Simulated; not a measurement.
# H2O (triplet): correlated methods under varied settings at distance H1–H2 along a hydrogen transfer = 0.693 Å

Aim: run H2O (triplet) at one geometry under a spread of methods and options, and see what each costs and gives.

Program: an electronic-structure code, Gaussian basis. Level of theory: the settings change from run to run. These are calculated values, not measurements.

4 further runs of the same task are left out: 4 that didn't finish.

## 1. The geometry

The geometry derives from fragments relaxed apart (PBE0/def2-TZVP) and kept rigid, so it is no stationary point. A hydrogen atom is moved between rigid fragments.

3 atoms, charge 0, spin multiplicity 3.

Atoms are counted from 1 here; the program's logs count them from 0.

Bond lengths: H1–H2 0.693 Å.

Coordinates:

```
H     0.00000    0.00000   -0.98067
H     0.00000    0.00000   -0.28767
O     0.00000    0.00000    1.26833
```

## 2. HF/6-31G

Contents of in.yaml:

```yaml
crystal:
  periodic: [false, false, false]
  atoms:
    - {symbol: H, position_ang: [0.000000, 0.000000, -0.980667]}
    - {symbol: H, position_ang: [0.000000, 0.000000, -0.287667]}
    - {symbol: O, position_ang: [0.000000, 0.000000, 1.268333]}
basis:
  gaussian: {orbitals: 6-31G}
magnetization: {spin_polarized: false, initial_magnetization: 2}
hamiltonian: {xc: hf}
output: {orbitals: {seedname: orbitals}}
```

Command:

```console
$ dft run in.yaml --threads 1 --pin off --events-out ev --progress --plain --max-ram 2393MiB
```

The program printed:

```text
Functional definition: HF
  name "HF"
  cite "Fock, Z. Phys. 61, 126 (1930) doi:10.1007/BF01340294"
  parent pbe
  exchange = exact_x
  correlation = 0
139 factors; integrals over basis functions are off by at most 1.4e-3 eV
mean field evaluation 1: about -2063.4614 eV, gradient 9.5e0 eV
mean field evaluation 2: about -2063.4611 eV, gradient 9.5e0 eV
mean field evaluation 4: about -2064.7925 eV, gradient 1.5e0 eV
mean field evaluation 8: about -2064.7996 eV, gradient 2.1e-4 eV
mean field evaluation 16: about -2064.0210 eV, gradient 1.1e1 eV
mean field evaluation 32: about -2064.5172 eV, gradient 3.4e-1 eV
mean field evaluation 64: about -2064.4898 eV, gradient 6.8e-2 eV
mean field -2064.79963587 eV, -75.8799870469 hartree, gradient 1.2e-6 eV, S^2 2.000000; 3 other end points of the search recorded, 0 dependent functions left out
reference -2064.79963587 eV, -75.8799870469 hartree; 6, 4 occupied and 7, 9 virtual orbitals, 139 factors
Total energy: -2064.79963587 eV, -75.8799870469 hartree
```

It took 0.09 s on 1 thread of Arm Neoverse V1, shared host.

## 3. CASSCF(2,3)/6-31G

in.yaml, as its differences from that of step 2:

```diff
@@ -9,3 +9,3 @@
 magnetization: {spin_polarized: false, initial_magnetization: 2}
-hamiltonian: {xc: hf}
-output: {orbitals: {seedname: orbitals}}
+hamiltonian: {pseudopotentials: {relativity: scalar}}
+correlation: {active_space: {window: {electrons: 2, orbitals: 3}}}
```

Launched as before.

The program printed:

```text
Functional definition: HF
  name "HF"
  cite "Fock, Z. Phys. 61, 126 (1930) doi:10.1007/BF01340294"
  parent pbe
  exchange = exact_x
  correlation = 0
139 factors; integrals over basis functions are off by at most 1.4e-3 eV
mean field evaluation 1: about -2064.7975 eV, gradient 9.5e0 eV
mean field evaluation 2: about -2064.7972 eV, gradient 9.5e0 eV
mean field evaluation 4: about -2066.1290 eV, gradient 1.5e0 eV
mean field evaluation 8: about -2066.1361 eV, gradient 2.1e-4 eV
mean field evaluation 16: about -2066.1361 eV, gradient 4.6e-2 eV
mean field evaluation 32: about -2065.8540 eV, gradient 3.4e-1 eV
mean field evaluation 64: about -2065.8279 eV, gradient 5.4e-2 eV
mean field -2066.13606570 eV, -75.9290999370 hartree, gradient 3.0e-6 eV, S^2 2.000000; 9 other end points of the search recorded, 0 dependent functions left out
reference -2066.13606570 eV, -75.9290999370 hartree; 6, 4 occupied and 7, 9 virtual orbitals, 139 factors
state -2066.13606570 eV, -75.9290999370 hartree
Total energy: -2066.13606570 eV, -75.9290999370 hartree
Relativity: scalar
```

It took 0.15 s on 1 thread of Arm Neoverse V1, shared host.

From the report: 9 determinants; active occupations 1.00, 1.00, 0.00. With so small a space the active step adds no correlation: the energy is the mean field's.

## 4. CCSD on ROHF/def2-SVP

Contents of in.yaml:

```yaml
crystal:
  periodic: [false, false, false]
  atoms:
    - {symbol: H, position_ang: [0.000000, 0.000000, -0.980667]}
    - {symbol: H, position_ang: [0.000000, 0.000000, -0.287667]}
    - {symbol: O, position_ang: [0.000000, 0.000000, 1.268333]}
basis:
  gaussian: {orbitals: def2-SVP}
magnetization: {spin_polarized: false, initial_magnetization: 2}
correlation: {method: ccsd, electrons: valence}
scf: {omitted_lower_state_checks: [cluster_reference]}
output: {forces: true}
```

The command is unchanged.

The program printed:

```text
Functional definition: HF
  name "HF"
  cite "Fock, Z. Phys. 61, 126 (1930) doi:10.1007/BF01340294"
  parent pbe
  exchange = exact_x
  correlation = 0
these checks for a lower state are left out or cut short: cluster_reference
230 factors; integrals over basis functions are off by at most 1.3e-3 eV
mean field evaluation 1: about -2061.8353 eV, gradient 9.5e0 eV
mean field evaluation 2: about -2061.8353 eV, gradient 9.5e0 eV
mean field evaluation 4: about -2063.0998 eV, gradient 1.3e0 eV
mean field evaluation 8: about -2063.1048 eV, gradient 1.4e-4 eV
mean field evaluation 16: about -2063.1048 eV, gradient 2.6e-5 eV
mean field evaluation 32: about -2062.8425 eV, gradient 3.8e-1 eV
mean field -2063.10478367 eV, -75.8177023773 hartree, gradient 2.0e-6 eV, S^2 2.000000; 9 other end points of the search recorded, 0 dependent functions left out
1 core orbitals not correlated: weight in the atoms' cores, before any rotation towards them, 1.000 or more for the frozen orbitals, at most 0.000 for the correlated occupied ones
reference -2063.10478367 eV, -75.8177023773 hartree; 5, 3 occupied and 18, 20 virtual orbitals, 230 factors
second order -3.65578508 eV of doubles, -0.11124400 eV of singles
cycle   1  -4.25205853 eV  change   -4.8e-1 eV  update   4.0e-2
cycle   2  -4.39778796 eV  change   -1.5e-1 eV  update   1.5e-2
cycle   3  -4.41004436 eV  change   -1.2e-2 eV  update   7.0e-3
cycle   4  -4.40797236 eV  change    2.1e-3 eV  update   3.4e-3
cycle   5  -4.40897738 eV  change   -1.0e-3 eV  update   1.2e-3
cycle   6  -4.40906487 eV  change   -8.7e-5 eV  update   3.1e-4
cycle   7  -4.40908964 eV  change   -2.5e-5 eV  update   1.0e-4
cycle   8  -4.40908322 eV  change    6.4e-6 eV  update   3.2e-5
cycle   9  -4.40907618 eV  change    7.0e-6 eV  update   1.2e-5
cycle  10  -4.40907984 eV  change   -3.7e-6 eV  update   5.0e-6
cycle  11  -4.40908118 eV  change   -1.3e-6 eV  update   1.6e-6
cycle  12  -4.40908125 eV  change   -7.6e-8 eV  update   4.7e-7
cycle  13  -4.40908089 eV  change    3.7e-7 eV  update   1.7e-7
cycle  14  -4.40908083 eV  change    5.4e-8 eV  update   5.1e-8
the calculation of the forces begins
Total energy: -2067.51386450 eV, -75.9797331093 hartree
Atom 0 at     0.000000     0.000000    -0.980667 Å, force     0.000000     0.000000    -3.425256 eV/Å
Atom 1 at     0.000000     0.000000    -0.287667 Å, force    -0.000000    -0.000000     2.022326 eV/Å
Atom 2 at     0.000000     0.000000     1.268333 Å, force     0.000000     0.000000     1.402930 eV/Å
Dipole moment:    -0.000000     0.000000    -0.022128 e Å
Checks for a lower state left out: cluster_reference
```

Run time: 0.54 s. Hardware: 1 thread of Arm Neoverse V1, shared host.

From the report: correlation -4.4091 eV; T1 0.019; largest double amplitude 0.05.

## 5. CCSDT(Q) on ROHF/6-31G

in.yaml, as its differences from that of step 4:

```diff
@@ -7,5 +7,6 @@
 basis:
-  gaussian: {orbitals: def2-SVP}
+  gaussian: {orbitals: 6-31G}
 magnetization: {spin_polarized: false, initial_magnetization: 2}
-correlation: {method: ccsd, electrons: valence}
+correlation: {method: ccsdt_q, electrons: valence}
+accuracy: high
 scf: {omitted_lower_state_checks: [cluster_reference]}
```

The command is unchanged.

The program printed:

```text
Functional definition: HF
  name "HF"
  cite "Fock, Z. Phys. 61, 126 (1930) doi:10.1007/BF01340294"
  parent pbe
  exchange = exact_x
  correlation = 0
these checks for a lower state are left out or cut short: cluster_reference
221 factors; integrals over basis functions are off by at most 4.6e-9 eV
mean field evaluation 1: about -2063.4614 eV, gradient 9.5e0 eV
mean field evaluation 2: about -2063.4612 eV, gradient 9.5e0 eV
mean field evaluation 4: about -2064.7926 eV, gradient 1.5e0 eV
mean field evaluation 8: about -2064.7997 eV, gradient 2.1e-4 eV
mean field evaluation 16: about -2064.6797 eV, gradient 5.3e0 eV
mean field evaluation 32: about -2064.4911 eV, gradient 1.1e-5 eV
mean field evaluation 64: about -2064.4911 eV, gradient 6.8e-2 eV
mean field -2064.79965193 eV, -75.8799876370 hartree, gradient 2.0e-8 eV, S^2 2.000000; 9 other end points of the search recorded, 0 dependent functions left out
1 core orbitals not correlated: weight in the atoms' cores, before any rotation towards them, 1.000 or more for the frozen orbitals, at most 0.000 for the correlated occupied ones
reference -2064.79965193 eV, -75.8799876370 hartree; 5, 3 occupied and 7, 9 virtual orbitals, 221 factors
second order -1.88522528 eV of doubles, -0.04757316 eV of singles
cycle   1  -2.23582511 eV  change   -3.0e-1 eV  update   4.1e-2
cycle   2  -2.37965900 eV  change   -1.4e-1 eV  update   1.7e-2
cycle   3  -2.39847303 eV  change   -1.9e-2 eV  update   7.4e-3
cycle   4  -2.39865061 eV  change   -1.8e-4 eV  update   3.8e-3
cycle   5  -2.39951627 eV  change   -8.7e-4 eV  update   1.4e-3
cycle   6  -2.39996335 eV  change   -4.5e-4 eV  update   5.2e-4
cycle   7  -2.39996801 eV  change   -4.7e-6 eV  update   2.3e-4
cycle   8  -2.39999282 eV  change   -2.5e-5 eV  update   9.1e-5
cycle   9  -2.39998851 eV  change    4.3e-6 eV  update   2.9e-5
cycle  10  -2.39999002 eV  change   -1.5e-6 eV  update   1.5e-5
cycle  11  -2.39999384 eV  change   -3.8e-6 eV  update   6.7e-6
cycle  12  -2.39999118 eV  change    2.7e-6 eV  update   2.0e-6
cycle  13  -2.39999110 eV  change    7.4e-8 eV  update   7.7e-7
cycle  14  -2.39999088 eV  change    2.2e-7 eV  update   2.6e-7
cycle  15  -2.39999074 eV  change    1.4e-7 eV  update   1.0e-7
cycle  16  -2.39999069 eV  change    5.1e-8 eV  update   4.0e-8
cycle  17  -2.39999070 eV  change   -7.1e-9 eV  update   1.9e-8
cycle  18  -2.39999069 eV  change    9.7e-9 eV  update   1.0e-8
cycle  19  -2.39999061 eV  change    8.1e-8 eV  update   2.1e-8
cycle  20  -2.39999060 eV  change    9.3e-9 eV  update   6.3e-9
cycle  21  -2.39999060 eV  change    1.3e-9 eV  update   1.7e-9
cycle  22  -2.39999060 eV  change  -3.5e-11 eV  update  6.1e-10
perturbative correction -0.00101138 eV, -0.0000371676 hartree
the calculation of the forces begins
Total energy: -2067.20065391 eV, -75.9682228323 hartree
Atom 0 at     0.000000     0.000000    -0.980667 Å, force    -0.000000     0.000000    -2.800748 eV/Å
Atom 1 at     0.000000     0.000000    -0.287667 Å, force     0.000000    -0.000000     1.088080 eV/Å
Atom 2 at     0.000000     0.000000     1.268333 Å, force     0.000000     0.000000     1.712668 eV/Å
Dipole moment:     0.000000    -0.000000    -0.037907 e Å
Checks for a lower state left out: cluster_reference
```

Run time: 6.5 s. Hardware: 1 thread of Arm Neoverse V1, shared host.

From the report: correlation -2.4010 eV; T1 0.019; largest double amplitude 0.06.

## 6. MRCISD+Q(2,7)/6-31G

Contents of in.yaml:

```yaml
crystal:
  periodic: [false, false, false]
  atoms:
    - {symbol: H, position_ang: [0.000000, 0.000000, -0.980667]}
    - {symbol: H, position_ang: [0.000000, 0.000000, -0.287667]}
    - {symbol: O, position_ang: [0.000000, 0.000000, 1.268333]}
basis:
  gaussian: {orbitals: 6-31G, point_charges: [{charge: 1.00, position_ang: [4.209, 0.618, 0.448]}]}
magnetization: {spin_polarized: false, initial_magnetization: 2}
correlation: {method: fic_mrcisd_q, electrons: outside_noble_gas, active_space: {window: {electrons: 2, orbitals: 7}}}
```

Launched as before.

The program printed:

```text
Functional definition: HF
  name "HF"
  cite "Fock, Z. Phys. 61, 126 (1930) doi:10.1007/BF01340294"
  parent pbe
  exchange = exact_x
  correlation = 0
139 factors; integrals over basis functions are off by at most 1.4e-3 eV
mean field evaluation 1: about -2063.5003 eV, gradient 9.5e0 eV
mean field evaluation 2: about -2063.4999 eV, gradient 9.5e0 eV
mean field evaluation 4: about -2064.8351 eV, gradient 1.5e0 eV
mean field evaluation 8: about -2064.8425 eV, gradient 2.4e-3 eV
mean field evaluation 16: about -2064.8201 eV, gradient 2.6e-1 eV
mean field evaluation 32: about -2064.8093 eV, gradient 7.3e-1 eV
mean field evaluation 64: about -2064.8063 eV, gradient 1.5e-1 eV
mean field -2064.84250371 eV, -75.8815624107 hartree, gradient 1.6e-6 eV, S^2 2.000000; 9 other end points of the search recorded, 0 dependent functions left out
reference -2064.84250371 eV, -75.8815624107 hartree; 6, 4 occupied and 7, 9 virtual orbitals, 139 factors
state -2064.95427555 eV, -75.8856699501 hartree
contracted CI cycle   1: correlation 0.00000000 eV, 0.0000000000 hartree, residual 1.32e1 eV
contracted CI cycle   2: correlation -2.06995006 eV, -0.0760692617 hartree, residual 2.84e0 eV
contracted CI cycle   3: correlation -2.20226052 eV, -0.0809315812 hartree, residual 6.18e-1 eV
contracted CI cycle   4: correlation -2.20882551 eV, -0.0811728402 hartree, residual 1.79e-1 eV
contracted CI cycle   5: correlation -2.20940715 eV, -0.0811942153 hartree, residual 6.33e-2 eV
contracted CI cycle   6: correlation -2.20948447 eV, -0.0811970566 hartree, residual 2.14e-2 eV
contracted CI cycle   7: correlation -2.20949127 eV, -0.0811973066 hartree, residual 4.93e-3 eV
contracted CI cycle   8: correlation -2.20949162 eV, -0.0811973195 hartree, residual 1.03e-3 eV
state -2064.95427555 eV, -75.8856699501 hartree; corrected -2067.24043212 eV, -75.9696846546 hartree
WARN: 3 active orbitals are nearly empty or full. The corrections depend on them more than the energy does, and are more stable in an active space without them
Total energy: -2067.24043212 eV, -75.9696846546 hartree
```

Run time: 0.69 s. Hardware: 1 thread of Arm Neoverse V1, shared host.

From the report: 49 determinants; active occupations 1.00, 1.00, 0.00, 0.00, 0.00, 0.00, 0.00. 

## 7. NEVPT2(6,8)/6-31G

Contents of in.yaml:

```yaml
crystal:
  periodic: [false, false, false]
  atoms:
    - {symbol: H, position_ang: [0.000000, 0.000000, -0.980667]}
    - {symbol: H, position_ang: [0.000000, 0.000000, -0.287667]}
    - {symbol: O, position_ang: [0.000000, 0.000000, 1.268333]}
basis:
  gaussian: {orbitals: 6-31G}
magnetization: {spin_polarized: false, initial_magnetization: 2}
correlation: {method: sc_nevpt2, electrons: outside_noble_gas, active_space: {window: {electrons: 6, orbitals: 8}}}
accuracy: high
scf: {lower_state_search: light}
```

Same command.

The program printed:

```text
Functional definition: HF
  name "HF"
  cite "Fock, Z. Phys. 61, 126 (1930) doi:10.1007/BF01340294"
  parent pbe
  exchange = exact_x
  correlation = 0
221 factors; integrals over basis functions are off by at most 4.6e-9 eV
mean field evaluation 1: about -2063.4614 eV, gradient 9.5e0 eV
mean field evaluation 2: about -2063.4612 eV, gradient 9.5e0 eV
mean field evaluation 4: about -2064.7926 eV, gradient 1.5e0 eV
mean field evaluation 8: about -2064.7997 eV, gradient 2.1e-4 eV
mean field evaluation 16: about -2064.6797 eV, gradient 5.3e0 eV
mean field evaluation 32: about -2064.4911 eV, gradient 1.1e-5 eV
mean field evaluation 64: about -2064.4911 eV, gradient 6.8e-2 eV
mean field -2064.79965193 eV, -75.8799876370 hartree, gradient 2.0e-8 eV, S^2 2.000000; 9 other end points of the search recorded, 0 dependent functions left out
reference -2064.79965193 eV, -75.8799876370 hartree; 6, 4 occupied and 7, 9 virtual orbitals, 221 factors
state -2066.44017657 eV, -75.9402758055 hartree
state -2066.44017657 eV, -75.9402758055 hartree; corrected -2066.90479260 eV, -75.9573501296 hartree
state -2066.19936536 eV, -75.9314261569 hartree
state -2066.19936536 eV, -75.9314261569 hartree; corrected -2066.94683781 eV, -75.9588952625 hartree
state -2066.19936536 eV, -75.9314261569 hartree; corrected -2066.94683781 eV, -75.9588952625 hartree
WARN: the results are in doubt because another end's mean lies 0.241 eV lower, and its corrected mean 0.042 eV higher
Total energy: -2066.94683781 eV, -75.9588952625 hartree
In doubt: another end's mean lies 0.241 eV lower, and its corrected mean 0.042 eV higher
```

Run time: 11 s. Hardware: 1 thread of Arm Neoverse V1, shared host.

From the report: 3,136 determinants; active occupations 1.99, 1.98, 1.00, 1.00, 0.02, 0.01, 0.00, 0.00. Mind the lines of doubt at the end of the log.

## 8. CCSDT(Q)/B/6-31++G**

Contents of in.yaml:

```yaml
crystal:
  periodic: [false, false, false]
  atoms:
    - {symbol: H, position_ang: [0.000000, 0.000000, -0.980667]}
    - {symbol: H, position_ang: [0.000000, 0.000000, -0.287667]}
    - {symbol: O, position_ang: [0.000000, 0.000000, 1.268333]}
basis:
  gaussian: {orbitals: "6-31++G**"}
magnetization: {spin_polarized: false, initial_magnetization: 2}
hamiltonian: {xc: {name: r2SCAN}, pseudopotentials: {relativity: scalar}}
correlation: {method: ccsdt_q_b, electrons: outside_noble_gas}
scf: {lower_state_search: off}
output: {forces: true}
```

The command is unchanged.

The program printed:

```text
Functional definition: r2SCAN
  name "r2SCAN"
  cite "Furness, Kaplan, Ning, Perdew & Sun, J. Phys. Chem. Lett. 11, 8208 (2020) doi:10.1021/acs.jpclett.0c02405"
  cite "Furness, Kaplan, Ning, Perdew & Sun, J. Phys. Chem. Lett. 11, 9248 (2020) doi:10.1021/acs.jpclett.0c03077"
  parent r2scan
  parameter k0 = 0.174
  parameter k1 = 0.065
  parameter a1 = 4.9479
  exchange = r2scan_x(k0 = k0, k1 = k1, a1 = a1)
  correlation = r2scan_c
these checks for a lower state are left out or cut short: starts, cluster_reference, orbital_swaps, neighbouring_geometries, increment
441 factors; integrals over basis functions are off by at most 2.0e-7 eV
mean field evaluation 1: about -2074.1582 eV, gradient 1.0e1 eV
mean field evaluation 2: about -2074.1589 eV, gradient 1.0e1 eV
mean field evaluation 4: about -2074.4629 eV, gradient 2.0e0 eV
mean field evaluation 8: about -2074.4759 eV, gradient 1.4e-2 eV
mean field evaluation 16: about -2074.4759 eV, gradient 5.7e-6 eV
mean field -2074.47588515 eV, -76.2355826491 hartree, gradient 3.6e-6 eV, S^2 2.000000; 0 other end points of the search recorded, 0 dependent functions left out
1 core orbitals not correlated: weight in the atoms' cores, before any rotation towards them, 1.000 or more for the frozen orbitals, at most 0.000 for the correlated occupied ones
reference -2065.97849367 eV, -75.9233092719 hartree; 5, 3 occupied and 25, 27 virtual orbitals, 441 factors
second order -3.88297886 eV of doubles, -0.33419249 eV of singles
cycle   1  -4.54586594 eV  change   -3.2e-1 eV  update   4.6e-2
cycle   2  -4.70894041 eV  change   -1.6e-1 eV  update   2.0e-2
cycle   3  -4.78227086 eV  change   -7.3e-2 eV  update   8.6e-3
cycle   4  -4.78213298 eV  change    1.4e-4 eV  update   3.2e-3
cycle   5  -4.78239221 eV  change   -2.6e-4 eV  update   1.9e-3
cycle   6  -4.78295723 eV  change   -5.7e-4 eV  update   8.6e-4
cycle   7  -4.78357203 eV  change   -6.1e-4 eV  update   3.6e-4
cycle   8  -4.78370026 eV  change   -1.3e-4 eV  update   1.5e-4
cycle   9  -4.78364651 eV  change    5.4e-5 eV  update   6.2e-5
cycle  10  -4.78361715 eV  change    2.9e-5 eV  update   2.4e-5
cycle  11  -4.78362144 eV  change   -4.3e-6 eV  update   1.2e-5
cycle  12  -4.78361897 eV  change    2.5e-6 eV  update   5.4e-6
cycle  13  -4.78362319 eV  change   -4.2e-6 eV  update   2.0e-6
cycle  14  -4.78362457 eV  change   -1.4e-6 eV  update   9.7e-7
cycle  15  -4.78362475 eV  change   -1.8e-7 eV  update   4.7e-7
cycle  16  -4.78362477 eV  change   -2.0e-8 eV  update   2.2e-7
cycle  17  -4.78362469 eV  change    8.2e-8 eV  update   1.1e-7
perturbative correction -0.00287707 eV, -0.0001057303 hartree
the calculation of the forces begins
Total energy: -2070.76499543 eV, -76.0992099671 hartree
Relativity: scalar
Atom 0 at     0.000000     0.000000    -0.980667 Å, force    -0.000000     0.000000    -2.583908 eV/Å
Atom 1 at     0.000000     0.000000    -0.287667 Å, force     0.000000    -0.000000     1.289218 eV/Å
Atom 2 at     0.000000     0.000000     1.268333 Å, force     0.000000    -0.000000     1.294690 eV/Å
Dipole moment:    -0.000000    -0.000000    -0.053518 e Å
Checks for a lower state left out: starts, cluster_reference, orbital_swaps, neighbouring_geometries, increment
```

It took 43 s on 1 thread of Arm Neoverse V1, shared host; peak memory 0.57 GiB.

From the report: correlation -4.7865 eV; T1 0.029; largest double amplitude 0.04. The orbitals are Kohn-Sham ones, so correlation energy and T1 don't compare with those on Hartree-Fock orbitals.

## 9. All runs side by side

Where basis and cores are those of an earlier FCI/6-31G run (-2067.2007 eV), and the state is the same kind, the miss against it is given. † marks a result that the program doubts.

| level | correlated | functions | energy (eV) | from FCI (meV) | time |
| --- | --- | --- | --- | --- | --- |
| HF/6-31G |  | 13 | -2064.7996 | 2401.1 | 0.09 s |
| CASSCF(2,3)/6-31G (relativity set) |  | 13 | -2066.1361 |  | 0.15 s |
| CCSD on ROHF/def2-SVP | valence | 24 | -2067.5139 |  | 0.54 s |
| CCSDT(Q) on ROHF/6-31G | valence | 13 | -2067.2007 | 0.1 | 6.5 s |
| MRCISD+Q(2,7)/6-31G (beside a point charge) † | outside noble gas | 13 | -2067.2404 |  | 0.69 s |
| NEVPT2(6,8)/6-31G † | outside noble gas | 13 | -2066.9468 | 253.9 | 11 s |
| CCSDT(Q)/B/6-31++G** (on r2SCAN orbitals, relativity set) | outside noble gas | 31 | -2070.7650 |  | 43 s |

## 10. Outcome

```
quantity                                                            value
    runs                                                                7
quickest                                                 HF/6-31G, 0.09 s
 slowest  CCSDT(Q)/B/6-31++G** (on r2SCAN orbitals, relativity set), 43 s
```

**Reading.** Total energies in different bases, with other cores or another treatment of relativity can't be set against each other. CCSDT(Q)/B/6-31++G** (on r2SCAN orbitals, relativity set) took 478 times as long as HF/6-31G; the jobs differ in more than the method. Among the correlated runs with a miss given, it spans +0 to +254 meV. Hartree-Fock, CASSCF and CASCI lack dynamic correlation by design.
